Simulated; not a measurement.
GaSb:
```
CELL_PARAMETERS angstrom
      0.00000     3.10690     3.10690
      3.10690     0.00000     3.10690
      3.10690     3.10690     0.00000
ATOMIC_POSITIONS crystal
  Sb 0.75000 0.75000 0.75000
  Ga 0.00000 0.00000 0.00000
```

Relaxed with PBE. Special points in fractions of this cell's reciprocal vectors: Γ (0.000, 0.000, 0.000); X (0.500, 0.000, 0.500); U (0.625, 0.250, 0.625); K (0.375, 0.375, 0.750); L (0.500, 0.500, 0.500); W (0.500, 0.250, 0.750).

**Question.** List the band energies nearest the Fermi level at these points for PBE (plane waves, PAW).

**Answer.** In eV from the Fermi level; about four levels below and three above (degenerate sets whole), none deeper than 8.9 eV; points with the same levels are listed once.

```
k                    below                above
-  -----------------------  -------------------
Γ  -0.31 -0.02 -0.02 -0.02       2.78 2.78 2.78
X        -6.61 -2.43 -2.43  0.94 1.33 8.40 8.40
U        -6.44 -3.39 -2.06       1.43 3.80 6.40
L        -6.15 -1.09 -1.09       0.30 3.75 3.75
W  -8.88 -6.49 -3.15 -2.93       3.50 4.29 4.30
```

Space group F-43m (zinc blende). The cell was relaxed with PBE under the symmetry of its start; phonons on a q-mesh show no instability. The measured gap is 0.84 eV (E0, Γ; static lattice; as given in arXiv:2302.06325), which this level misses. The Fermi level of a semimetal is unsure by some 0.05 eV on such meshes. Scalar-relativistic: spin–orbit coupling is off unless named, which matters more the heavier the elements.

Potentials: the later of the program's two PAW sets.
